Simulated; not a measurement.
# AlSiC (quartet): B2PLYP, RPA-PBE over vertical spin and charge gaps, cc-pVTZ

How well do these functionals follow the top wave-function level for AlSiC (quartet) over vertical spin and charge gaps?

Computed with an electronic-structure code, Gaussian basis. Level: cc-pVTZ, all electrons in the functionals, frozen cores in the correlation of double hybrids and RPA.

To be run: B2PLYP, RPA-PBE, at charge 0, quartet; charge 0, doublet; charge 0, sextet; charge 1, triplet; charge 1, quintet.

7 further runs of the same task are left out: 2 for a known fault of the program, 5 set aside as unsound or not needed.

### 1 What is computed

The geometry is a PBE0/def2-TZVP stationary point (not a proven minimum).

3 atoms, charge 0, spin multiplicity 4.

Atoms are counted from 1 here; the program's logs count them from 0.

Bond lengths: Al1–C2 1.863 Å, C2–Si3 1.752 Å. Angles: Al1–C2–Si3 180.0°.

Coordinates:

```xyz
3
CAlSi
Al    0.00000    0.00000    1.82641
C     0.00000    0.00000   -0.03700
Si    0.00000    0.00000   -1.78941
```

No dispersion term is added.

The geometry shown and the zero of energy belong to the point charge 0, quartet. The yardstick, UCCSD(T), and other wave-function levels (R restricted, U unrestricted, valence and pair active spaces) come from earlier runs.

### 2 B2PLYP, charge 0, quartet

in.yaml

```yaml
crystal:
  periodic: [false, false, false]
  atoms:
    - {symbol: Al, position_ang: [0.000000, 0.000000, 1.826406]}
    - {symbol: C, position_ang: [0.000000, 0.000000, -0.037000]}
    - {symbol: Si, position_ang: [0.000000, 0.000000, -1.789406]}
basis:
  gaussian: {orbitals: cc-pVTZ}
magnetization: {spin_polarized: true, initial_magnetization: 3}
hamiltonian: {xc: {name: B2PLYP}}
correlation: {electrons: outside_noble_gas}
```

Launch:

```bash
dft run in.yaml --threads 2 --pin off --events-out ev --progress --plain --max-ram 16896MiB --backend cuda --devices 0, --max-vram 18GiB
```

The log of the run:

```text
Functional definition: B2PLYP
  name "B2PLYP"
  cite "Grimme, J. Chem. Phys. 124, 034108 (2006) doi:10.1063/1.2148954"
  cite "Becke, Phys. Rev. A 38, 3098 (1988) doi:10.1103/PhysRevA.38.3098"
  cite "Lee, Yang & Parr, Phys. Rev. B 37, 785 (1988) doi:10.1103/PhysRevB.37.785"
  parameter a = 0.53
  parameter c = 0.27
  exchange = (1 - a)*b88_x + a*exact_x
  correlation = (1 - c)*lyp_c + c*(mp2_os + mp2_ss)
609 factors; integrals over basis functions are off by at most 1.5e-3 eV
mean field evaluation 1: about -15490.7004 eV, gradient 2.9e1 eV
mean field evaluation 2: about -15490.8135 eV, gradient 2.9e1 eV
mean field evaluation 4: about -15495.5834 eV, gradient 4.8e0 eV
mean field evaluation 8: about -15495.9078 eV, gradient 8.6e-1 eV
mean field evaluation 16: about -15496.0527 eV, gradient 3.5e-2 eV
mean field evaluation 32: about -15496.0528 eV, gradient 5.9e-5 eV
mean field evaluation 64: about -15496.0772 eV, gradient 3.2e-1 eV
mean field evaluation 96: about -15487.8913 eV, gradient 9.3e0 eV
mean field evaluation 128: about -15495.8733 eV, gradient 2.4e-2 eV
mean field -15496.21041843 eV, -569.4752291688 hartree, gradient 1.7e-6 eV, S^2 3.762612; 9 other end points of the search recorded, 0 dependent functions left out
11 core orbitals not correlated: weight in the atoms' cores, before any rotation towards them, 1.000 or more for the frozen orbitals, at most 0.000 for the correlated occupied ones
reference -15496.21053761 eV, -569.4752335486 hartree; 7, 4 occupied and 80, 83 virtual orbitals, 609 factors
second order -9.19796210 eV of doubles, -0.00000000 eV of singles
Total energy: -15498.69398738 eV, -569.5664986442 hartree
```

Wall time 13 s (1 × H100 (card shared with other runs) with 2 threads of AMD EPYC 7R13, shared host); peak host memory 0.8 GiB.

From the report: ⟨S²⟩ of the determinant 3.763 (pure quartet: 3.75).

### 3 B2PLYP, charge 0, doublet

in.yaml: that of step 2 with these lines changed.

```diff
@@ -8,3 +8,3 @@
   gaussian: {orbitals: cc-pVTZ}
-magnetization: {spin_polarized: true, initial_magnetization: 3}
+magnetization: {spin_polarized: true, initial_magnetization: 1}
 hamiltonian: {xc: {name: B2PLYP}}
```

Launched as before.

The log of the run, cut to the lines that bear on the results:

```text
Functional definition: B2PLYP
  name "B2PLYP"
  cite "Grimme, J. Chem. Phys. 124, 034108 (2006) doi:10.1063/1.2148954"
  cite "Becke, Phys. Rev. A 38, 3098 (1988) doi:10.1103/PhysRevA.38.3098"
  cite "Lee, Yang & Parr, Phys. Rev. B 37, 785 (1988) doi:10.1103/PhysRevB.37.785"
[...]
609 factors; integrals over basis functions are off by at most 1.5e-3 eV
[...]
mean field -15497.98431615 eV, -569.5404187073 hartree, gradient 2.9e-6 eV, S^2 0.815589; 8 other end points of the search recorded, 0 dependent functions left out
11 core orbitals not correlated: weight in the atoms' cores, before any rotation towards them, 1.000 or more for the frozen orbitals, at most 0.000 for the correlated occupied ones
reference -15497.98443513 eV, -569.5404230798 hartree; 6, 5 occupied and 81, 82 virtual orbitals, 609 factors
second order -9.68278964 eV of doubles, -0.00000000 eV of singles
Total energy: -15500.59878833 eV, -569.6364987879 hartree
```

It took 8 s on 1 × H100 (card shared with other runs) with 2 threads of AMD EPYC 7R13, shared host; peak host memory 0.8 GiB.

From the report: ⟨S²⟩ of the determinant 0.816 (pure doublet: 0.75).

From charge 0, quartet: -43.9 kcal/mol.

### 4 B2PLYP, charge 0, sextet

in.yaml: that of step 3 with these lines changed.

```diff
@@ -8,3 +8,3 @@
   gaussian: {orbitals: cc-pVTZ}
-magnetization: {spin_polarized: true, initial_magnetization: 1}
+magnetization: {spin_polarized: true, initial_magnetization: 5}
 hamiltonian: {xc: {name: B2PLYP}}
```

Same command.

The log of the run, cut to the lines that bear on the results:

```text
Functional definition: B2PLYP
  name "B2PLYP"
  cite "Grimme, J. Chem. Phys. 124, 034108 (2006) doi:10.1063/1.2148954"
  cite "Becke, Phys. Rev. A 38, 3098 (1988) doi:10.1103/PhysRevA.38.3098"
  cite "Lee, Yang & Parr, Phys. Rev. B 37, 785 (1988) doi:10.1103/PhysRevB.37.785"
[...]
609 factors; integrals over basis functions are off by at most 1.5e-3 eV
[...]
mean field -15493.98135652 eV, -569.3933126544 hartree, gradient 9.8e-6 eV, S^2 8.766205; 8 other end points of the search recorded, 0 dependent functions left out
11 core orbitals not correlated: weight in the atoms' cores, before any rotation towards them, 1.000 or more for the frozen orbitals, at most 0.000 for the correlated occupied ones
reference -15493.98147987 eV, -569.3933171874 hartree; 8, 3 occupied and 79, 84 virtual orbitals, 609 factors
second order -7.56985274 eV of doubles, -0.00000000 eV of singles
Total energy: -15496.02534011 eV, -569.4684276658 hartree
```

It took 2.8 s on 1 × H100 (card shared with other runs) with 2 threads of AMD EPYC 7R13, shared host; peak host memory 0.8 GiB.

From the report: ⟨S²⟩ of the determinant 8.766 (pure sextet: 8.75).

From charge 0, quartet: +61.5 kcal/mol.

### 5 B2PLYP, charge 1, triplet

in.yaml: that of step 4 with these lines changed.

```diff
@@ -8,3 +8,4 @@
   gaussian: {orbitals: cc-pVTZ}
-magnetization: {spin_polarized: true, initial_magnetization: 5}
+total_charge: 1
+magnetization: {spin_polarized: true, initial_magnetization: 2}
 hamiltonian: {xc: {name: B2PLYP}}
```

Launched as before.

The log of the run, cut to the lines that bear on the results:

```text
Functional definition: B2PLYP
  name "B2PLYP"
  cite "Grimme, J. Chem. Phys. 124, 034108 (2006) doi:10.1063/1.2148954"
  cite "Becke, Phys. Rev. A 38, 3098 (1988) doi:10.1103/PhysRevA.38.3098"
  cite "Lee, Yang & Parr, Phys. Rev. B 37, 785 (1988) doi:10.1103/PhysRevB.37.785"
[...]
609 factors; integrals over basis functions are off by at most 1.5e-3 eV
[...]
mean field -15490.76889260 eV, -569.2752567827 hartree, gradient 6.4e-7 eV, S^2 2.018883; 6 other end points of the search recorded, 0 dependent functions left out
11 core orbitals not correlated: weight in the atoms' cores, before any rotation towards them, 1.000 or more for the frozen orbitals, at most 0.000 for the correlated occupied ones
reference -15490.76902403 eV, -569.2752616126 hartree; 6, 4 occupied and 81, 83 virtual orbitals, 609 factors
second order -8.36806688 eV of doubles, -0.00000000 eV of singles
Total energy: -15493.02840208 eV, -569.3582922248 hartree
```

It took 13 s on 1 × H100 (card shared with other runs) with 2 threads of AMD EPYC 7R13, shared host; peak host memory 0.82 GiB.

From the report: ⟨S²⟩ of the determinant 2.019 (pure triplet: 2.00).

From charge 0, quartet: +130.7 kcal/mol.

### 6 B2PLYP, charge 1, quintet

in.yaml: that of step 5 with these lines changed.

```diff
@@ -9,3 +9,3 @@
 total_charge: 1
-magnetization: {spin_polarized: true, initial_magnetization: 2}
+magnetization: {spin_polarized: true, initial_magnetization: 4}
 hamiltonian: {xc: {name: B2PLYP}}
```

The command is unchanged.

The log of the run, cut to the lines that bear on the results:

```text
Functional definition: B2PLYP
  name "B2PLYP"
  cite "Grimme, J. Chem. Phys. 124, 034108 (2006) doi:10.1063/1.2148954"
  cite "Becke, Phys. Rev. A 38, 3098 (1988) doi:10.1103/PhysRevA.38.3098"
  cite "Lee, Yang & Parr, Phys. Rev. B 37, 785 (1988) doi:10.1103/PhysRevB.37.785"
[...]
609 factors; integrals over basis functions are off by at most 1.5e-3 eV
[...]
mean field -15488.42202172 eV, -569.1890108688 hartree, gradient 2.8e-6 eV, S^2 6.015234; 10 other end points of the search recorded, 0 dependent functions left out
11 core orbitals not correlated: weight in the atoms' cores, before any rotation towards them, 1.000 or more for the frozen orbitals, at most 0.000 for the correlated occupied ones
reference -15488.42215184 eV, -569.1890156504 hartree; 7, 3 occupied and 80, 84 virtual orbitals, 609 factors
second order -6.94111582 eV of doubles, -0.00000000 eV of singles
Total energy: -15490.29625311 eV, -569.2578876018 hartree
```

Wall time 3.3 s (1 × H100 (card shared with other runs) with 2 threads of AMD EPYC 7R13, shared host); peak host memory 0.8 GiB.

From the report: ⟨S²⟩ of the determinant 6.015 (pure quintet: 6.00).

From charge 0, quartet: +193.7 kcal/mol.

### 7 RPA-PBE, charge 0, quartet

in.yaml

```yaml
crystal:
  periodic: [false, false, false]
  atoms:
    - {symbol: Al, position_ang: [0.000000, 0.000000, 1.826406]}
    - {symbol: C, position_ang: [0.000000, 0.000000, -0.037000]}
    - {symbol: Si, position_ang: [0.000000, 0.000000, -1.789406]}
basis:
  gaussian: {orbitals: cc-pVTZ}
magnetization: {spin_polarized: true, initial_magnetization: 3}
hamiltonian: {xc: {name: PBE}}
correlation: {method: rpa, electrons: outside_noble_gas}
```

Same command.

The log of the run, cut to the lines that bear on the results:

```text
Functional definition: PBE
  name "PBE"
  cite "Perdew, Burke & Ernzerhof, Phys. Rev. Lett. 77, 3865 (1996) doi:10.1103/PhysRevLett.77.3865"
  parent pbe
[...]
609 factors; integrals over basis functions are off by at most 1.5e-3 eV
[...]
mean field -15497.20791356 eV, -569.5118864385 hartree, gradient 6.7e-7 eV, S^2 3.757079; 14 other end points of the search recorded, 0 dependent functions left out
11 core orbitals not correlated: weight in the atoms' cores, before any rotation towards them, 1.000 or more for the frozen orbitals, at most 0.000 for the correlated occupied ones
reference -15470.26947325 eV, -568.5219170165 hartree; 7, 4 occupied and 80, 83 virtual orbitals, 609 factors
Total energy: -15483.88189289 eV, -569.0221642116 hartree
```

It took 7 s on 1 × H100 (card shared with other runs) with 2 threads of AMD EPYC 7R13, shared host; peak host memory 0.88 GiB.

From the report: ⟨S²⟩ of the determinant 3.757 (pure quartet: 3.75).

### 8 RPA-PBE, charge 0, doublet

in.yaml: that of step 7 with these lines changed.

```diff
@@ -8,3 +8,3 @@
   gaussian: {orbitals: cc-pVTZ}
-magnetization: {spin_polarized: true, initial_magnetization: 3}
+magnetization: {spin_polarized: true, initial_magnetization: 1}
 hamiltonian: {xc: {name: PBE}}
```

Same command.

The log of the run, cut to the lines that bear on the results:

```text
Functional definition: PBE
  name "PBE"
  cite "Perdew, Burke & Ernzerhof, Phys. Rev. Lett. 77, 3865 (1996) doi:10.1103/PhysRevLett.77.3865"
  parent pbe
[...]
609 factors; integrals over basis functions are off by at most 1.5e-3 eV
[...]
mean field -15499.27602271 eV, -569.5878880478 hartree, gradient 3.9e-6 eV, S^2 0.756637; 5 other end points of the search recorded, 0 dependent functions left out
11 core orbitals not correlated: weight in the atoms' cores, before any rotation towards them, 1.000 or more for the frozen orbitals, at most 0.000 for the correlated occupied ones
reference -15471.33018961 eV, -568.5608976239 hartree; 6, 5 occupied and 81, 82 virtual orbitals, 609 factors
Total energy: -15486.00658236 eV, -569.1002451096 hartree
```

It took 2.3 s on 1 × H100 (card shared with other runs) with 2 threads of AMD EPYC 7R13, shared host; peak host memory 0.89 GiB.

From the report: ⟨S²⟩ of the determinant 0.757 (pure doublet: 0.75).

From charge 0, quartet: -49.0 kcal/mol.

### 9 RPA-PBE, charge 0, sextet

in.yaml: that of step 8 with these lines changed.

```diff
@@ -8,3 +8,3 @@
   gaussian: {orbitals: cc-pVTZ}
-magnetization: {spin_polarized: true, initial_magnetization: 1}
+magnetization: {spin_polarized: true, initial_magnetization: 5}
 hamiltonian: {xc: {name: PBE}}
```

Same command.

The log of the run, cut to the lines that bear on the results:

```text
Functional definition: PBE
  name "PBE"
  cite "Perdew, Burke & Ernzerhof, Phys. Rev. Lett. 77, 3865 (1996) doi:10.1103/PhysRevLett.77.3865"
  parent pbe
[...]
609 factors; integrals over basis functions are off by at most 1.5e-3 eV
[...]
mean field -15494.80563778 eV, -569.4236044318 hartree, gradient 7.4e-6 eV, S^2 8.758742; 10 other end points of the search recorded, 0 dependent functions left out
11 core orbitals not correlated: weight in the atoms' cores, before any rotation towards them, 1.000 or more for the frozen orbitals, at most 0.000 for the correlated occupied ones
reference -15468.73944215 eV, -568.4656894108 hartree; 8, 3 occupied and 79, 84 virtual orbitals, 609 factors
Total energy: -15481.49983368 eV, -568.9346251502 hartree
```

It took 4.3 s on 1 × H100 (card shared with other runs) with 2 threads of AMD EPYC 7R13, shared host; peak host memory 0.88 GiB.

From the report: ⟨S²⟩ of the determinant 8.759 (pure sextet: 8.75).

From charge 0, quartet: +54.9 kcal/mol.

### 10 RPA-PBE, charge 1, triplet

in.yaml: that of step 9 with these lines changed.

```diff
@@ -8,3 +8,4 @@
   gaussian: {orbitals: cc-pVTZ}
-magnetization: {spin_polarized: true, initial_magnetization: 5}
+total_charge: 1
+magnetization: {spin_polarized: true, initial_magnetization: 2}
 hamiltonian: {xc: {name: PBE}}
```

Launched as before.

The log of the run, cut to the lines that bear on the results:

```text
Functional definition: PBE
  name "PBE"
  cite "Perdew, Burke & Ernzerhof, Phys. Rev. Lett. 77, 3865 (1996) doi:10.1103/PhysRevLett.77.3865"
  parent pbe
[...]
609 factors; integrals over basis functions are off by at most 1.5e-3 eV
[...]
mean field -15491.21508994 eV, -569.2916542326 hartree, gradient 7.1e-6 eV, S^2 2.006410; 11 other end points of the search recorded, 0 dependent functions left out
11 core orbitals not correlated: weight in the atoms' cores, before any rotation towards them, 1.000 or more for the frozen orbitals, at most 0.000 for the correlated occupied ones
reference -15465.27381211 eV, -568.3383298561 hartree; 6, 4 occupied and 81, 83 virtual orbitals, 609 factors
Total energy: -15477.83518487 eV, -568.7999517906 hartree
```

It took 6 s on 1 × H100 (card shared with other runs) with 2 threads of AMD EPYC 7R13, shared host; peak host memory 0.88 GiB.

From the report: ⟨S²⟩ of the determinant 2.006 (pure triplet: 2.00).

From charge 0, quartet: +139.4 kcal/mol.

### 11 RPA-PBE, charge 1, quintet

in.yaml: that of step 10 with these lines changed.

```diff
@@ -9,3 +9,3 @@
 total_charge: 1
-magnetization: {spin_polarized: true, initial_magnetization: 2}
+magnetization: {spin_polarized: true, initial_magnetization: 4}
 hamiltonian: {xc: {name: PBE}}
```

Launched as before.

The log of the run, cut to the lines that bear on the results:

```text
Functional definition: PBE
  name "PBE"
  cite "Perdew, Burke & Ernzerhof, Phys. Rev. Lett. 77, 3865 (1996) doi:10.1103/PhysRevLett.77.3865"
  parent pbe
[...]
609 factors; integrals over basis functions are off by at most 1.5e-3 eV
[...]
mean field -15488.62040091 eV, -569.1963011693 hartree, gradient 3.8e-6 eV, S^2 6.008059; 13 other end points of the search recorded, 0 dependent functions left out
11 core orbitals not correlated: weight in the atoms' cores, before any rotation towards them, 1.000 or more for the frozen orbitals, at most 0.000 for the correlated occupied ones
reference -15463.63096287 eV, -568.2779562601 hartree; 7, 3 occupied and 80, 84 virtual orbitals, 609 factors
Total energy: -15475.26598733 eV, -568.7055355225 hartree
```

It took 3.5 s on 1 × H100 (card shared with other runs) with 2 threads of AMD EPYC 7R13, shared host; peak host memory 0.88 GiB.

From the report: ⟨S²⟩ of the determinant 6.008 (pure quintet: 6.00).

From charge 0, quartet: +198.7 kcal/mol.

### 12 The comparison

No level is safe as a reference over these points; UCCSD(T) serves as a yardstick only. It comes from earlier runs at the same points. Energies in kcal/mol, counted from charge 0, quartet; blanks weren't run or aren't comparable.

| level | quartet to doublet | quartet to sextet | ionisation to the triplet cation | ionisation to the quintet cation |
| --- | --- | --- | --- | --- |
| UCCSD(T) | -50.4 | 57.8 | 132.3 | 193.5 |
| B2PLYP | -43.9 | 61.5 | 130.7 | 193.7 |
| RPA-PBE | -49.0 | 54.9 | 139.4 | 198.7 |

Largest miss and mean time a point (UCCSD(T) took 22 s a point; shared hosts):

| level | largest miss (kcal/mol) | where | time a point |
| --- | --- | --- | --- |
| B2PLYP | +6.5 | quartet to doublet | 7.9 s |
| RPA-PBE | +7.2 | ionisation to the triplet cation | 4.7 s |

### 13 Summary of results

| quantity | value |
| --- | --- |
| quartet to doublet, UCCSD(T) | -50.4 kcal/mol |
| quartet to sextet, UCCSD(T) | 57.8 kcal/mol |
| ionisation to the triplet cation, UCCSD(T) | 132.3 kcal/mol |
| ionisation to the quintet cation, UCCSD(T) | 193.5 kcal/mol |
| largest miss, B2PLYP | +6.5 kcal/mol (quartet to doublet) |
| largest miss, RPA-PBE | +7.2 kcal/mol (ionisation to the triplet cation) |

In words: Of the functionals, B2PLYP keep the smallest largest miss at the points compared (at most 6.5 kcal/mol) and RPA-PBE strays most (7.2 kcal/mol, at ionisation to the triplet cation). Functionals and the yardstick converge differently with the basis, so part of each miss in cc-pVTZ is the basis. The yardstick itself may be off where one determinant is a poor start.
